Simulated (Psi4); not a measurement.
# C2H2O (ethenone): M06-2X/aug-cc-pVDZ

Aim: the vertical ionisation energy of C2H2O (ethenone) at M06-2X/aug-cc-pVDZ, from 2 runs. 

The calculation is run with Psi4 1.11.

2 further runs of the same task are left out: 1 that didn't finish, 1 set aside as unsound or not needed.

**What was measured.**

NIST CCCBDB quotes, for the gas: dipole moment 1.42 D.

The runs below are set against these values where they give the same quantity.

### 1 The structure to begin with

C2H2O: 5 atoms, total charge 0, spin state singlet. SMILES: `C=C=O`. Geometry: relaxed at PBE0-D4/def2-TZVP.

Bond lengths: C1–C2 1.307 Å, C2–O3 1.156 Å, C1–H4 1.080 Å, C1–H5 1.080 Å. Angles: C1–C2–O3 180.0°, C2–C1–H4 119.5°, C2–C1–H5 119.5°, H4–C1–H5 121.1°.

### 2 Energy and forces at M06-2X/aug-cc-pVDZ

The input, calc.py:

```python
import psi4

psi4.set_memory(1600000000)
psi4.set_num_threads(1)
psi4.core.set_output_file('run.log', False)

mol = psi4.geometry("""
0 1
C     -0.361800     0.279000    -0.270700
C      0.535300    -0.429800     0.362500
O      1.329000    -1.057000     0.922700
H     -1.204100    -0.217300    -0.729100
H     -0.248500     1.351400    -0.326800
symmetry c1
""")

psi4.set_options(dict(puream=True, e_convergence=1e-09, d_convergence=1e-08, scf_type='pk', dft_radial_points=99, dft_spherical_points=590))

energy_value = psi4.gradient("m06-2x/aug-cc-pVDZ", molecule=mol)
print('gradient / Eh bohr^-1')
print(energy_value.np.round(6))
```

Command:

```bash
$ python calc.py
```

run.log:

```text
[...]
  Running in c1 symmetry.
[...]
  Nuclear repulsion =   58.789494011643441
[...]
  Multiplicity = 1
[...]
  Nalpha       = 11
  Nbeta        = 11
[...]
    Number of basis functions: 87
[...]
   @RKS iter   1:  -152.40230698834006   -4.97865e-01   6.60317e-03 DIIS/ADIIS
[...]
   @RKS iter  11:  -152.56013348651163   -1.36424e-12   1.77232e-09 DIIS
[...]
    Orbital Energies [Eh]
    ---------------------
    Doubly Occupied:
       1A    -19.715289     2A    -10.683073     3A    -10.558275
       4A     -1.254173     5A     -0.876926     6A     -0.632840
       7A     -0.568053     8A     -0.566668     9A     -0.542243
      10A     -0.477498    11A     -0.305144
[...]
  @RKS Final Energy:  -152.56013348651163
   => Energetics <=
    Nuclear Repulsion Energy =             58.7894940116434412
    One-Electron Energy =                -322.3421421303028183
    Two-Electron Energy =                 120.6599080005960900
    DFT Exchange-Correlation Energy =      -9.6673933684483586
    Empirical Dispersion Energy =           0.0000000000000000
    VV10 Nonlocal Energy =                  0.0000000000000000
    Total Energy =                       -152.5601334865116314
[...]
 Multipole Moments:
 ------------------------------------------------------------------------------------
     Multipole            Electronic (a.u.)      Nuclear  (a.u.)        Total (a.u.)
 ------------------------------------------------------------------------------------
 L = 1.  Multiply by 2.5417464519 to convert [e a0] to [Debye]
 Dipole X            :          1.9247229           -2.3341817           -0.4094588
 Dipole Y            :         -1.5208468            1.8444125            0.3235657
 Dipole Z            :          1.3584994           -1.6474784           -0.2889790
 Magnitude           :                                                    0.5965402
[...]
  -Total Gradient:
     Atom            X                  Y                   Z
    ------   -----------------  -----------------  -----------------
       1        0.007356298620    -0.005864494966     0.005196160703
       2       -0.001944030586     0.001553783192    -0.001371806382
       3       -0.006815864755     0.005378910489    -0.004811063510
       4        0.002229762162     0.001976316314     0.001136373351
       5       -0.000836826290    -0.003036063729    -0.000157175525
[...]
```

On the terminal:

```text
gradient / Eh bohr^-1
[[ 0.007356 -0.005864  0.005196]
 [-0.001944  0.001554 -0.001372]
 [-0.006816  0.005379 -0.004811]
 [ 0.00223   0.001976  0.001136]
 [-0.000837 -0.003036 -0.000157]]
```

It took 71 s on 1 thread of AMD EPYC 7R43 (Zen 3), shared host; peak memory 0.92 GiB.

### 3 The doublet cation

The input, c2h2o.json:

```json
{
 "schema_name": "qcschema_input",
 "schema_version": 1,
 "molecule": {
  "schema_name": "qcschema_molecule",
  "schema_version": 2,
  "symbols": ["C", "C", "O", "H", "H"],
  "geometry": [-0.68370291, 0.52723359, -0.51154886, 1.01157039, -0.81220429, 0.68502572, 2.51144602, -1.99744051, 1.7436503, -2.27541923, -0.41063749, -1.37779932, -0.46959694, 2.55377588, -0.6175625],
  "molecular_charge": 1,
  "molecular_multiplicity": 2,
  "fix_symmetry": "c1"
 },
 "driver": "gradient",
 "model": {
  "method": "m06-2x",
  "basis": "aug-cc-pVDZ"
 },
 "keywords": {
  "reference": "uks",
  "puream": true,
  "e_convergence": 1e-09,
  "d_convergence": 1e-08,
  "scf_type": "pk",
  "dft_radial_points": 99,
  "dft_spherical_points": 590,
  "maxiter": 200
 }
}
```

Command:

```bash
$ psi4 --qcschema c2h2o.json -n 1 --memory 1600MB
```

stdout:

```text
[...]
  Running in c1 symmetry.
[...]
  Nuclear repulsion =   58.789494032139807
[...]
  Multiplicity = 2
[...]
  Nalpha       = 11
  Nbeta        = 10
[...]
    Number of basis functions: 87
[...]
   @UKS iter   1:  -152.14760032481448   -2.43159e-01   3.67436e-03 DIIS/ADIIS
[...]
   @UKS iter  13:  -152.19865607314017   -1.79341e-11   6.05621e-09 DIIS
[...]
   @S^2 Observed:                7.629088677E-01
[...]
    Orbital Energies [Eh]
    ---------------------
    Alpha Occupied:
       1A    -20.054405     2A    -11.005563     3A    -10.917257
       4A     -1.571315     5A     -1.225164     6A     -0.940472
       7A     -0.884185     8A     -0.879084     9A     -0.863281
      10A     -0.783898    11A     -0.652910
    Alpha Virtual:
      12A     -0.287385    13A     -0.212909    14A     -0.179191
      15A     -0.126720    16A     -0.123233    17A     -0.107956
      18A     -0.079537    19A     -0.069660    20A     -0.058077
      21A     -0.054645    22A     -0.049450    23A     -0.014358
      24A      0.000099    25A      0.021793    26A      0.037449
[...]
  @UKS Final Energy:  -152.19865607314017
   => Energetics <=
    Nuclear Repulsion Energy =             58.7894940321398067
    One-Electron Energy =                -315.3847804112107269
    Two-Electron Energy =                 113.8868203746508811
    DFT Exchange-Correlation Energy =      -9.4901900687201426
    Empirical Dispersion Energy =           0.0000000000000000
    VV10 Nonlocal Energy =                  0.0000000000000000
    Total Energy =                       -152.1986560731401710
[...]
 Multipole Moments:
 ------------------------------------------------------------------------------------
     Multipole            Electronic (a.u.)      Nuclear  (a.u.)        Total (a.u.)
 ------------------------------------------------------------------------------------
 L = 1.  Multiply by 2.5417464519 to convert [e a0] to [Debye]
 Dipole X            :          1.2543680           -2.3341817           -1.0798138
 Dipole Y            :         -0.9911330            1.8444125            0.8532795
 Dipole Z            :          0.8853397           -1.6474784           -0.7621387
 Magnitude           :                                                    1.5731939
[...]
  -Total Gradient:
     Atom            X                  Y                   Z
    ------   -----------------  -----------------  -----------------
       1        0.047178324336    -0.037328245735     0.033302618515
       2       -0.099818719099     0.078889810352    -0.070453278003
       3        0.044749247891    -0.035368047400     0.031584104076
       4        0.008873111889     0.004999759606     0.004856847131
       5       -0.000997052140    -0.011181301627     0.000699049826
[...]
```

The result, in JSON:

```text
{
 "driver": "gradient",
 "model": {
  "method": "m06-2x",
  "basis": "aug-cc-pVDZ"
 },
 "success": true,
 "return_result": [0.047178324336018235, -0.03732824573537705, 0.033302618514859786, -0.09981871909924478, 0.07888981035206177, -0.07045327800346426, 0.04474924789103912, -0.03536804740013352, 0.03158410407626913, 0.008873111889449045, 0.004999759605957173, 0.004856847131205433, -0.0009970521404063775, -0.0111813016271783, 0.0006990498255104137],
 "properties": {
  "calcinfo_nbasis": 87,
  "calcinfo_nmo": 87,
  "calcinfo_nalpha": 11,
  "calcinfo_nbeta": 10,
  "calcinfo_natom": 5,
  "nuclear_repulsion_energy": 58.78949403213981,
  "return_energy": -152.19865607314017,
  "return_gradient": [0.047178324336018235, -0.03732824573537705, 0.033302618514859786, -0.09981871909924478, 0.07888981035206177, -0.07045327800346426, 0.04474924789103912, -0.03536804740013352, 0.03158410407626913, 0.008873111889449045, 0.004999759605957173, 0.004856847131205433, -0.0009970521404063775, -0.0111813016271783, 0.0006990498255104137],
  "scf_one_electron_energy": -315.3847804112107,
  "scf_two_electron_energy": 113.88682037465088,
  "scf_xc_energy": -9.490190068720143,
  "scf_dipole_moment": [-1.0798137563513008, 0.8532795061992583, -0.7621387013442285],
  "scf_total_energy": -152.19865607314017,
  "scf_total_gradient": [0.047178324336018235, -0.03732824573537705, 0.033302618514859786, -0.09981871909924478, 0.07888981035206177, -0.07045327800346426, 0.04474924789103912, -0.03536804740013352, 0.03158410407626913, 0.008873111889449045, 0.004999759605957173, 0.004856847131205433, -0.0009970521404063775, -0.0111813016271783, 0.0006990498255104137],
  "scf_iterations": 13
 }
}
```

Run time: 1.8 min. Hardware: 1 thread of AMD EPYC 7R43 (Zen 3), shared host; peak memory 0.93 GiB.

### 4 Summary of results

Level: M06-2X/aug-cc-pVDZ.

```
                                          quantity          value
                       singlet C2H2O: total energy  -152.56013 Eh
                      singlet C2H2O: dipole moment         1.52 D
                        singlet C2H2O: HOMO energy       -8.30 eV
                        singlet C2H2O: LUMO energy       -0.11 eV
                      singlet C2H2O: HOMO–LUMO gap        8.20 eV
           singlet C2H2O: largest force on an atom     0.553 eV/Å
                      doublet cation: total energy  -152.19866 Eh
doublet cation: HOMO energy (highest over α and β)      -17.77 eV
 doublet cation: LUMO energy (lowest over α and β)      -11.18 eV
                              doublet cation: ⟨S²⟩          0.763
          doublet cation: largest force on an atom     7.479 eV/Å
vertical ionisation energy (to the doublet cation)       9.836 eV
```

What this shows: The vertical ionisation energy comes to 9.84 eV (227 kcal/mol). The largest force (singlet C2H2O) is 0.55 eV/Å: the shape isn't a stationary point for this species at this level. −ε(HOMO) before ionisation, 8.30 eV, is 1.53 eV below this ionisation energy. At M06-2X/aug-cc-pVDZ: The measured dipole moment is 1.42 D (NIST CCCBDB); the computed value is 0.10 D (7 %) too high.
